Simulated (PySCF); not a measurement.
**NH3 (ammonia) at BHLYP/def2-TZVPPD**

What is the energy change on altering one bond length of NH3 (ammonia) at BHLYP/def2-TZVPPD? Input form: a Python script.

The results are computed with PySCF 2.14.0.

3 further runs of the same task are left out: 3 set aside as unsound or not needed.

**Experimental background.**

From NIST CCCBDB, for the gas: dipole moment 1.47 D.

How close the calculation comes is told below.

### 1 Starting point

NH3 has 4 atoms, charge 0, and is taken as a singlet. As SMILES, `N`. Geometry: relaxed at PBE0-D4/def2-TZVP.

Bond lengths: N1–H2 1.013 Å, N1–H3 1.013 Å, N1–H4 1.013 Å. Angles: H2–N1–H3 107.1°, H2–N1–H4 107.1°, H3–N1–H4 107.1°.

### 2 The energy at BHLYP/def2-TZVPPD

File input.py:

```python
from pyscf import gto, dft

mol = gto.M(
    atom='N -0.069910 0.249470 0.110930; H 0.490470 -0.301820 0.749180; H -0.887480 -0.301940 -0.118910; H 0.466920 0.354280 -0.741200',
    max_memory=1860,
    verbose=3,
    charge=0,
    basis='def2-tzvppd',
)

ks = dft.RKS(mol)
ks.xc = 'bhandhlyp'
ks.grids.level = 5
ks.conv_tol = 1e-10
ks.kernel()
if not ks.converged:
    ks = ks.newton().run(ks.mo_coeff, ks.mo_occ)

e_tot = ks.e_tot
print('E(%s) = %.9f' % ('BHLYP', e_tot))
```

On the command line:

```bash
$ OMP_NUM_THREADS=1 python input.py
```

The program printed:

```text
converged SCF energy = -56.5488020282199
E(BHLYP) = -56.548802028
```

Run time: 4.5 s. Hardware: 1 thread of Arm Neoverse V2, shared host; peak memory 0.4 GiB.

### 3 The distorted shape, same level

File calc.py:

```python
from pyscf import gto, dft

mol = gto.M(
    atom='''
N     -0.639387     0.372389     1.014845
H      0.419578    -0.669398     2.220963
H     -2.184370    -0.669624     0.580511
H      0.882351     0.669492    -1.400665
''',
    unit='bohr',
    charge=0,
    verbose=3,
    spin=0,
    max_memory=1860,
    basis='def2-tzvppd',
)

calc0 = dft.RKS(mol, xc='bhandhlyp')
calc0.conv_tol = 1e-10
calc0.grids.level = 5
calc0.kernel()
if not calc0.converged:
    calc0 = calc0.newton().run(calc0.mo_coeff, calc0.mo_occ)

energy = calc0.e_tot
print(f'total energy: {energy:.8f} hartree')
```

On the command line:

```bash
$ OMP_NUM_THREADS=1 python calc.py
```

The program printed:

```text
converged SCF energy = -56.4571215910034
total energy: -56.45712159 hartree
```

Wall time 5.1 s (1 thread of Arm Neoverse V2, shared host); peak memory 0.4 GiB.

### 4 What came out

At BHLYP/def2-TZVPPD:

| quantity | value |
| --- | --- |
| first shape: total energy | -56.54880 Eh |
| first shape: dipole moment | 1.55 D |
| first shape: HOMO energy | -9.21 eV |
| first shape: LUMO energy | 0.75 eV |
| first shape: HOMO–LUMO gap | 9.97 eV |
| distorted shape: total energy | -56.45712 Eh |
| distorted shape: dipole moment | 1.45 D |
| distorted shape: HOMO energy | -9.14 eV |
| distorted shape: LUMO energy | -0.34 eV |
| distorted shape: HOMO–LUMO gap | 8.81 eV |
| energy change with the N1–H4 bond stretched from 1.013 to 1.519 Å | 2.495 eV |

What this shows: With the N1–H4 bond stretched from 1.013 to 1.519 Å the energy rises by 2.49 eV (241 kJ/mol). The first shape isn't relaxed at this level, so the change isn't measured from a minimum. Experiment gives 1.47 D for the dipole moment (NIST CCCBDB), so the computed value is 0.08 D (5 %) too high. Mulliken charges (distorted shape) run from -0.40 on N1 to +0.14 on H4; in a basis this large or diffuse they mean little.
